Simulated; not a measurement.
# CHSi (doublet): correlated methods under varied settings at distance C2–H3 = 1.209 Å, part 2 of 2

Gaussian basis; the settings change from run to run. Earlier steps stand in the parts before.

## Step 8: MP2 on ROHF/def2-mTZVP

Contents of in.yaml:

```yaml
crystal:
  periodic: [false, false, false]
  atoms:
    - {symbol: Si, position_ang: [0.000000, 0.000000, 1.524634]}
    - {symbol: C, position_ang: [0.000000, 0.000000, -0.157817]}
    - {symbol: H, position_ang: [0.000000, 0.000000, -1.366817]}
basis:
  gaussian: {orbitals: def2-mTZVP}
magnetization: {spin_polarized: false, initial_magnetization: 1}
correlation: {method: mp2, electrons: outside_noble_gas}
output: {forces: true}
```

On the command line:

```
dft run in.yaml --threads 1 --pin off --events-out ev --progress --plain --max-ram 2393MiB
```

The log of the run:

```text
Functional definition: HF
  name "HF"
  cite "Fock, Z. Phys. 61, 126 (1930) doi:10.1007/BF01340294"
  parent pbe
  exchange = exact_x
  correlation = 0
393 factors; integrals over basis functions are off by at most 1.3e-3 eV
mean field evaluation 1: about -8903.6262 eV, gradient 1.8e1 eV
mean field evaluation 2: about -8903.6279 eV, gradient 1.8e1 eV
mean field evaluation 4: about -8904.7782 eV, gradient 3.0e0 eV
mean field evaluation 8: about -8904.8305 eV, gradient 1.5e-1 eV
mean field evaluation 16: about -8902.1818 eV, gradient 4.4e0 eV
mean field evaluation 32: about -8902.4396 eV, gradient 1.4e0 eV
mean field -8904.83132640 eV, -327.2465153337 hartree, gradient 2.4e-6 eV, S^2 0.750000; 6 other end points of the search recorded, 0 dependent functions left out
mean field evaluation 64: about -8905.0505 eV, gradient 2.6e-2 eV
mean field evaluation 96: about -8903.4668 eV, gradient 4.4e0 eV
6 core orbitals not correlated: weight in the atoms' cores, before any rotation towards them, 1.000 or more for the frozen orbitals, at most 0.000 for the correlated occupied ones
reference -8904.83132640 eV, -327.2465153337 hartree; 5, 4 occupied and 33, 34 virtual orbitals, 393 factors
second order -5.01712401 eV of doubles, -0.04073656 eV of singles
the calculation of the forces begins
Total energy: -8909.88918696 eV, -327.4323882811 hartree
Atom 0 at     0.000000     0.000000     1.524634 Å, force    -0.000000     0.000000     0.533108 eV/Å
Atom 1 at     0.000000     0.000000    -0.157817 Å, force     0.000000    -0.000000    -3.897099 eV/Å
Atom 2 at     0.000000     0.000000    -1.366817 Å, force    -0.000000    -0.000000     3.363991 eV/Å
Dipole moment:    -0.000000     0.000000    -0.059481 e Å
```

Wall time 1.1 s (1 thread of Arm Neoverse V1, shared host).

## Step 9: CASSCF(11,7)/cc-pVDZ

Edit in.yaml of step 8 so:

```diff
@@ -7,5 +7,4 @@
 basis:
-  gaussian: {orbitals: def2-mTZVP}
+  gaussian: {orbitals: cc-pVDZ}
 magnetization: {spin_polarized: false, initial_magnetization: 1}
-correlation: {method: mp2, electrons: outside_noble_gas}
-output: {forces: true}
+correlation: {active_space: {window: {electrons: 11, orbitals: 7}}}
```

Same command.

The log of the run:

```text
Functional definition: HF
  name "HF"
  cite "Fock, Z. Phys. 61, 126 (1930) doi:10.1007/BF01340294"
  parent pbe
  exchange = exact_x
  correlation = 0
362 factors; integrals over basis functions are off by at most 1.4e-3 eV
mean field evaluation 1: about -8903.7392 eV, gradient 1.5e1 eV
mean field evaluation 2: about -8903.7421 eV, gradient 1.5e1 eV
mean field evaluation 4: about -8904.6157 eV, gradient 2.8e0 eV
mean field evaluation 8: about -8904.6591 eV, gradient 8.0e-3 eV
mean field evaluation 16: about -8902.1455 eV, gradient 3.2e-1 eV
mean field evaluation 32: about -8902.2680 eV, gradient 1.4e0 eV
mean field -8904.65911226 eV, -327.2401865807 hartree, gradient 1.7e-6 eV, S^2 0.750000; 6 other end points of the search recorded, 0 dependent functions left out
reference -8904.65911226 eV, -327.2401865807 hartree; 11, 10 occupied and 26, 27 virtual orbitals, 362 factors
state -8905.39010904 eV, -327.2670502171 hartree
Total energy: -8905.39010904 eV, -327.2670502171 hartree
```

It took 2.5 s on 1 thread of Arm Neoverse V1, shared host.

From the report: 147 determinants; active occupations 2.00, 2.00, 2.00, 1.99, 1.90, 1.00, 0.10.

## Step 10: CCSDT on UHF/6-31G

Contents of in.yaml:

```yaml
crystal:
  periodic: [false, false, false]
  atoms:
    - {symbol: Si, position_ang: [0.000000, 0.000000, 1.524634]}
    - {symbol: C, position_ang: [0.000000, 0.000000, -0.157817]}
    - {symbol: H, position_ang: [0.000000, 0.000000, -1.366817]}
basis:
  gaussian: {orbitals: 6-31G, fitting: {mean_field: def2-universal-jkfit}}
magnetization: {spin_polarized: true, initial_magnetization: 1}
correlation: {method: ccsdt, electrons: all}
```

Same command.

The log of the run:

```text
Functional definition: HF
  name "HF"
  cite "Fock, Z. Phys. 61, 126 (1930) doi:10.1007/BF01340294"
  parent pbe
  exchange = exact_x
  correlation = 0
221 factors; integrals over basis functions are off by at most 5.4e-2 eV
mean field evaluation 1: about -8902.4028 eV, gradient 8.9e0 eV
mean field evaluation 2: about -8902.8401 eV, gradient 5.4e0 eV
mean field evaluation 4: about -8903.0750 eV, gradient 6.6e-1 eV
mean field evaluation 8: about -8902.9987 eV, gradient 6.5e-1 eV
mean field evaluation 16: about -8902.8402 eV, gradient 5.4e0 eV
mean field evaluation 32: about -8902.9934 eV, gradient 2.8e-1 eV
mean field evaluation 64: about -8902.9568 eV, gradient 6.7e-1 eV
mean field evaluation 96: about -8903.3050 eV, gradient 1.2e-1 eV
mean field evaluation 128: about -8902.9959 eV, gradient 3.4e-1 eV
mean field evaluation 160: about -8903.3071 eV, gradient 1.9e-3 eV
mean field evaluation 192: about -8900.5030 eV, gradient 2.2e-2 eV
mean field evaluation 224: about -8900.5030 eV, gradient 9.0e-3 eV
mean field evaluation 256: about -8898.8229 eV, gradient 1.8e-3 eV
mean field evaluation 288: about -8900.7690 eV, gradient 7.3e-4 eV
mean field evaluation 320: about -8902.9565 eV, gradient 6.6e-1 eV
mean field evaluation 352: about -8900.5029 eV, gradient 3.8e-2 eV
mean field -8903.30710314 eV, -327.1905011620 hartree, gradient 1.3e-6 eV, S^2 1.169144; 10 other end points of the search recorded, 0 dependent functions left out
determinant -8903.30710314 eV, -327.1905011620 hartree, with singles and doubles -8907.14291591 eV, -327.3314646815 hartree
determinant -8902.30693784 eV, -327.1537457654 hartree, with singles and doubles -8905.99163729 eV, -327.2891559725 hartree
determinant -8901.02409616 eV, -327.1066022031 hartree, with singles and doubles -8905.90696474 eV, -327.2860443135 hartree
determinant -8900.76895755 eV, -327.0972260321 hartree, with singles and doubles -8906.04531742 eV, -327.2911286808 hartree
determinant -8900.50298570 eV, -327.0874517468 hartree, with singles and doubles -8903.45813703 eV, -327.1960515553 hartree
reference -8903.30710314 eV, -327.1905011620 hartree; 11, 10 occupied and 13, 14 virtual orbitals, 221 factors
second order -2.79651667 eV of doubles, -0.00000000 eV of singles
cycle   1  -3.17498968 eV  change   -3.8e-1 eV  update   1.0e-1
cycle   2  -3.62843844 eV  change   -4.5e-1 eV  update   6.3e-2
cycle   3  -3.85857032 eV  change   -2.3e-1 eV  update   4.7e-2
cycle   4  -3.96148371 eV  change   -1.0e-1 eV  update   2.9e-2
cycle   5  -3.99202017 eV  change   -3.1e-2 eV  update   1.0e-2
cycle   6  -3.99593120 eV  change   -3.9e-3 eV  update   6.4e-3
cycle   7  -3.99284887 eV  change    3.1e-3 eV  update   4.0e-3
cycle   8  -3.99776640 eV  change   -4.9e-3 eV  update   2.5e-3
cycle   9  -4.00093995 eV  change   -3.2e-3 eV  update   1.4e-3
cycle  10  -4.00047398 eV  change    4.7e-4 eV  update   5.7e-4
cycle  11  -4.00115617 eV  change   -6.8e-4 eV  update   2.4e-4
cycle  12  -4.00122326 eV  change   -6.7e-5 eV  update   1.2e-4
cycle  13  -4.00133590 eV  change   -1.1e-4 eV  update   4.8e-5
cycle  14  -4.00134436 eV  change   -8.5e-6 eV  update   2.3e-5
cycle  15  -4.00130776 eV  change    3.7e-5 eV  update   1.1e-5
cycle  16  -4.00130159 eV  change    6.2e-6 eV  update   5.1e-6
cycle  17  -4.00130219 eV  change   -6.0e-7 eV  update   2.7e-6
cycle  18  -4.00130599 eV  change   -3.8e-6 eV  update   1.5e-6
cycle  19  -4.00130892 eV  change   -2.9e-6 eV  update   7.7e-7
cycle  20  -4.00130937 eV  change   -4.5e-7 eV  update   3.5e-7
Total energy: -8907.30841251 eV, -327.3375465691 hartree
```

Wall time 8 s (1 thread of Arm Neoverse V1, shared host).

From the report: ⟨S²⟩ of the determinant 1.169 (pure doublet: 0.75); correlation -4.0013 eV; T1 0.056; largest double amplitude 0.19.

## Step 11: All runs side by side

Where basis and cores are those of an earlier UCCSDT(Q)/cc-pVDZ run (-8910.9799 eV), and the state is the same kind, the miss against it is given.

```csv
level,correlated,functions,energy (eV),from UCCSDT(Q) (meV),time
HF/STO-3G,,15,-8799.5802,,0.09 s
"MRCISD+Q(relaxed)(3,4)/6-31G* (lowest root of an average, relativity set)",outside noble gas,36,-8925.2687,,1.2 s
BCCD/cc-pVDZ (on B3LYP orbitals),outside noble gas,37,-8910.5795,400.4,2.2 s
BCCD(T) on ROHF/cc-pVDZ,all,37,-8911.1363,,3.4 s
CCSD(T)/6-31++G** (on PBE orbitals),outside noble gas,48,-8910.2364,,7 s
CCSDT(Q) on UHF/STO-3G,all,15,-8803.4439,,8 s
MP2 on ROHF/def2-mTZVP,outside noble gas,44,-8909.8892,,1.1 s
"CASSCF(11,7)/cc-pVDZ",,37,-8905.3901,5589.8,2.5 s
CCSDT on UHF/6-31G,all,24,-8907.3084,,8 s
```

## Step 12: Results

This closing draws on all 2 parts.

```
quantity                        value
    runs                            9
quickest            HF/STO-3G, 0.09 s
 slowest  CCSDT(Q) on UHF/STO-3G, 8 s
```

**Reading.** Total energies in different bases, with other cores or another treatment of relativity can't be set against each other. CCSDT(Q) on UHF/STO-3G took 89 times as long as HF/STO-3G; the jobs differ in more than the method. Hartree-Fock, CASSCF and CASCI lack dynamic correlation by design. Cores frozen from Kohn-Sham orbitals shift the total energy.
